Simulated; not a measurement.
Computed properties of Cu

Cu (fcc (Cu type), Fm-3m), a = 3.518 Å, b = 3.518 Å, c = 3.518 Å, α = 90.00°, β = 90.00°, γ = 90.00°; the cell used has 1 atom.

Space group Fm-3m (No. 225), fcc (Cu type); conventional cell a = b = c = 3.5183 Å, α = β = γ = 90.00°.

Method: plane-wave PAW LDA. The cell and atoms are relaxed at this level. Other levels are named where they apply.

**Cell and energy**

- Volume per atom: 10.89 Å³
- Density: 9.69 g/cm³

**Electronic structure**

* **Electronic character**: metallic (no gap)
* **Density of states at the Fermi level**: 0.29 states/eV per atom (mean over ±0.08 eV)

Measured values beside these (the calculation is for a static lattice, so differences also hold thermal and zero-point effects unless the basis says static lattice):

| quantity | measured | LDA | basis and source |
|---|---|---|---|
| a (Å) | 3.595 | 3.518 | static lattice; 0 K; as given in Gábor I. Csonka, John P. Perdew, Adrienn Ruzsinszky et al., Physical Review B (2009), arXiv:0903.4037 |

Symmetry was held in the LDA relaxation. No spin polarisation was allowed.

Potentials: the later of the program's two PAW sets.
